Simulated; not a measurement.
**AlN (singlet): correlated methods under varied settings at distance Al1–N2 = 4.546 Å**

Aim: run AlN (singlet) at one geometry under a spread of methods and options, and see what each costs and gives.

Computed with an electronic-structure code, Gaussian basis. Level: the settings change from run to run.

22 further runs of the same task are left out: 3 for a known fault of the program, 15 that didn't finish, 4 set aside as unsound or not needed.

## (1) The system

The geometry derives from a PBE0/def2-TZVP stationary point (not a proven minimum). One bond is set to the value named and the two fragments are kept rigid.

2 atoms, charge 0, spin multiplicity 1.

Atoms are counted from 1 here; the program's logs count them from 0.

No contacts short enough for the rule that draws bonds.

## (2) BCCD on RHF/6-31++G**

in.yaml

```yaml
crystal:
  periodic: [false, false, false]
  atoms:
    - {symbol: Al, position_ang: [0.000000, 0.000000, 0.000000]}
    - {symbol: N, position_ang: [0.000000, 0.000000, 4.546000]}
basis:
  gaussian: {orbitals: "6-31++G**"}
magnetization: {spin_polarized: false}
correlation: {method: bccd, electrons: all}
scf: {lower_state_search: full}
```

Run with:

```bash
$ dft run in.yaml --threads 1 --pin off --events-out ev --progress --plain --max-ram 2393MiB
```

Standard output (excerpt; [...] marks lines left out):

```text
Functional definition: HF
  name "HF"
  cite "Fock, Z. Phys. 61, 126 (1930) doi:10.1007/BF01340294"
  parent pbe
[...]
354 factors; integrals over basis functions are off by at most 4.7e-4 eV
[...]
mean field -8054.87485435 eV, -296.0111911070 hartree, gradient 1.8e-6 eV, S^2 0.000000; 9 other end points of the search recorded, 0 dependent functions left out; unrestricted orbitals would lower it
[...]
determinant -8054.87485435 eV, -296.0111911070 hartree, with singles and doubles -8061.43281720 eV, -296.2521917967 hartree
determinant -8054.37949596 eV, -295.9929870219 hartree, with singles and doubles -8060.07353139 eV, -296.2022389644 hartree
determinant -8054.36967611 eV, -295.9926261494 hartree, with singles and doubles -8060.42944082 eV, -296.2153183949 hartree
[...]
unrestricted determinant -8059.55177058 eV, -296.1830646086 hartree, S^2 2.0113
reference -8054.87485435 eV, -296.0111911070 hartree; 10, 10 occupied and 32, 32 virtual orbitals, 354 factors
second order -5.31029528 eV of doubles, -0.00000000 eV of singles
cycle   1  -5.27451635 eV  change   -1.3e-1 eV  update   2.9e-1
[...]
cycle  32  -6.79346474 eV  change    4.5e-6 eV  update   4.0e-6
WARN: the results are in doubt because among natural orbitals the method converges to other amplitudes
Total energy: -8061.66831908 eV, -296.2608463313 hartree
In doubt: among natural orbitals the method converges to other amplitudes
```

Wall time 4.2 s (1 thread of AMD EPYC 7B13, shared host).

From the report: correlation -6.7935 eV; largest double amplitude 0.51. The program marks this result as in doubt; its last lines say why.

## (3) HF/def2-TZVP

in.yaml

```yaml
crystal:
  periodic: [false, false, false]
  atoms:
    - {symbol: Al, position_ang: [0.000000, 0.000000, 0.000000]}
    - {symbol: N, position_ang: [0.000000, 0.000000, 4.546000]}
basis:
  gaussian: {orbitals: def2-TZVP}
magnetization: {spin_polarized: false}
hamiltonian: {xc: hf}
output: {orbitals: {seedname: orbitals}}
```

Launched as before.

Standard output:

```text
Functional definition: HF
  name "HF"
  cite "Fock, Z. Phys. 61, 126 (1930) doi:10.1007/BF01340294"
  parent pbe
  exchange = exact_x
  correlation = 0
499 factors; their error is unknown
mean field evaluation 1: about -8053.6977 eV, gradient 2.1e1 eV
mean field evaluation 2: about -7994.9661 eV, gradient 9.6e1 eV
mean field evaluation 4: about -8055.3867 eV, gradient 1.9e0 eV
mean field evaluation 8: about -8055.5250 eV, gradient 1.4e-1 eV
mean field evaluation 16: about -8055.5973 eV, gradient 1.5e-4 eV
mean field evaluation 32: about -8053.6946 eV, gradient 1.9e1 eV
mean field evaluation 64: about -8055.6034 eV, gradient 1.1e0 eV
mean field evaluation 96: about -8055.2740 eV, gradient 1.1e1 eV
mean field evaluation 128: about -8054.8635 eV, gradient 3.6e0 eV
mean field -8055.59731439 eV, -296.0377410238 hartree, gradient 1.6e-5 eV, S^2 0.000000; 6 other end points of the search recorded, 0 dependent functions left out
reference -8055.59731439 eV, -296.0377410238 hartree; 10, 10 occupied and 58, 58 virtual orbitals, 499 factors
Total energy: -8055.59731439 eV, -296.0377410238 hartree
```

Wall time 0.84 s (1 thread of AMD EPYC 7B13, shared host).

## (4) CCSDT(Q)/def2-SVP

in.yaml

```yaml
crystal:
  periodic: [false, false, false]
  atoms:
    - {symbol: Al, position_ang: [0.000000, 0.000000, 0.000000]}
    - {symbol: N, position_ang: [0.000000, 0.000000, 4.546000]}
basis:
  gaussian: {orbitals: def2-SVP}
magnetization: {spin_polarized: false}
hamiltonian: {xc: {name: B3LYP}}
correlation: {method: ccsdt_q, electrons: valence}
scf: {lower_state_search: off}
```

Same command.

Standard output (excerpt; [...] marks lines left out):

```text
Functional definition: B3LYP
  name "B3LYP"
  cite "Stephens, Devlin, Chabalowski & Frisch, J. Phys. Chem. 98, 11623 (1994) doi:10.1021/j100096a001"
  cite "Becke, Phys. Rev. A 38, 3098 (1988) doi:10.1103/PhysRevA.38.3098"
  cite "Lee, Yang & Parr, Phys. Rev. B 37, 785 (1988) doi:10.1103/PhysRevB.37.785"
  cite "Vosko, Wilk & Nusair, Can. J. Phys. 58, 1200 (1980) doi:10.1139/p80-159"
[...]
469 factors; integrals over basis functions are off by at most 8.4e-8 eV
[...]
mean field -8073.95269173 eV, -296.7122886995 hartree, gradient 8.3e-7 eV, S^2 0.000000; 0 other end points of the search recorded, 0 dependent functions left out
6 core orbitals not correlated: weight in the atoms' cores, before any rotation towards them, 1.000 or more for the frozen orbitals, at most 0.000 for the correlated occupied ones
reference -8050.53323376 eV, -295.8516394934 hartree; 4, 4 occupied and 22, 22 virtual orbitals, 469 factors
second order -6.23134070 eV of doubles, -0.41064850 eV of singles
cycle   1  -5.47557965 eV  change    -1.1e0 eV  update   1.2e-1
[...]
cycle  53  -8.22225724 eV  change    2.5e-7 eV  update   3.8e-7
perturbative correction -0.07996356 eV, -0.0029386067 hartree
WARN: these amplitudes may be one of several solutions (largest doubles amplitude 0.97, level shift 7.55 eV)
Total energy: -8058.83545457 eV, -296.1567404805 hartree
Checks for a lower state left out: stability, starts, cluster_reference, orbital_swaps, neighbouring_geometries, increment
```

It took 2.8 s on 1 thread of AMD EPYC 7B13, shared host.

From the report: correlation -8.3022 eV; T1 0.097; largest double amplitude 0.97. The orbitals are Kohn-Sham ones, so correlation energy and T1 don't compare with those on Hartree-Fock orbitals. The report flags that the cluster equations may have other roots.

## (5) CCSD on RHF/def2-SVP

in.yaml: that of step 4 with these lines changed.

```diff
@@ -8,4 +8,2 @@
 magnetization: {spin_polarized: false}
-hamiltonian: {xc: {name: B3LYP}}
-correlation: {method: ccsdt_q, electrons: valence}
-scf: {lower_state_search: off}
+correlation: {method: ccsd, electrons: all}
```

Launched as before.

Standard output (excerpt; [...] marks lines left out):

```text
Functional definition: HF
  name "HF"
  cite "Fock, Z. Phys. 61, 126 (1930) doi:10.1007/BF01340294"
  parent pbe
[...]
298 factors; integrals over basis functions are off by at most 5.1e-4 eV
[...]
mean field -8050.98910934 eV, -295.8683926120 hartree, gradient 1.5e-6 eV, S^2 0.000000; 13 other end points of the search recorded, 0 dependent functions left out; unrestricted orbitals would lower it
[...]
determinant -8050.98910934 eV, -295.8683926120 hartree, with singles and doubles -8057.37450888 eV, -296.1030517168 hartree
determinant -8050.27983410 eV, -295.8423272274 hartree, with singles and doubles -8056.76224747 eV, -296.0805515250 hartree
determinant -8049.99124720 eV, -295.8317218546 hartree, with singles and doubles -8056.94220656 eV, -296.0871648995 hartree
determinant -8049.87401711 eV, -295.8274137282 hartree, with singles and doubles -8053.48208421 eV, -295.9600077486 hartree
[...]
unrestricted determinant -8056.28850993 eV, -296.0631419915 hartree, S^2 2.0098
reference -8050.98910934 eV, -295.8683926120 hartree; 10, 10 occupied and 22, 22 virtual orbitals, 298 factors
second order -5.44633845 eV of doubles, -0.00000000 eV of singles
cycle   1  -5.30345975 eV  change   -9.7e-1 eV  update   1.5e-1
[...]
cycle  28  -7.11644857 eV  change    5.6e-6 eV  update   6.9e-6
WARN: the results are in doubt because among natural orbitals the method converges to other amplitudes
Total energy: -8058.10555792 eV, -296.1299172734 hartree
In doubt: among natural orbitals the method converges to other amplitudes
```

Wall time 2.4 s (1 thread of AMD EPYC 7B13, shared host).

From the report: correlation -7.1164 eV; T1 0.093; largest double amplitude 0.76. Mind the lines of doubt at the end of the log.

## (6) CCSDT(Q) on RHF/STO-3G

in.yaml: that of step 5 with these lines changed.

```diff
@@ -6,4 +6,5 @@
 basis:
-  gaussian: {orbitals: def2-SVP}
+  gaussian: {orbitals: STO-3G}
 magnetization: {spin_polarized: false}
-correlation: {method: ccsd, electrons: all}
+correlation: {method: ccsdt_q, electrons: valence, diis_vectors: 12}
+scf: {lower_state_search: off}
```

The command is unchanged.

Standard output (excerpt; [...] marks lines left out):

```text
Functional definition: HF
  name "HF"
  cite "Fock, Z. Phys. 61, 126 (1930) doi:10.1007/BF01340294"
  parent pbe
[...]
198 factors; integrals over basis functions are off by at most 2.7e-8 eV
[...]
mean field -7952.91777886 eV, -292.2643376917 hartree, gradient 2.7e-6 eV, S^2 0.000000; 0 other end points of the search recorded, 0 dependent functions left out
6 core orbitals not correlated: weight in the atoms' cores, before any rotation towards them, 1.000 or more for the frozen orbitals, at most 0.000 for the correlated occupied ones
reference -7952.91777886 eV, -292.2643376917 hartree; 4, 4 occupied and 4, 4 virtual orbitals, 198 factors
second order -3.40641725 eV of doubles, -0.00000000 eV of singles
cycle   1  -2.00546789 eV  change   -7.0e-1 eV  update   1.6e-1
[...]
cycle  83  -5.84269392 eV  change   -3.4e-9 eV  update   3.6e-8
perturbative correction 0.06306143 eV, 0.0023174647 hartree
WARN: these amplitudes may be one of several solutions (largest doubles amplitude 1.52, level shift 9.04 eV)
Total energy: -7958.69741135 eV, -292.4767352683 hartree
Checks for a lower state left out: stability, starts, cluster_reference, orbital_swaps, neighbouring_geometries, increment
```

Wall time 0.42 s (1 thread of AMD EPYC 7B13, shared host).

From the report: correlation -5.7796 eV; T1 0.265; largest double amplitude 1.52. The report flags that the cluster equations may have other roots.

(Continued in part 2 of 2.)
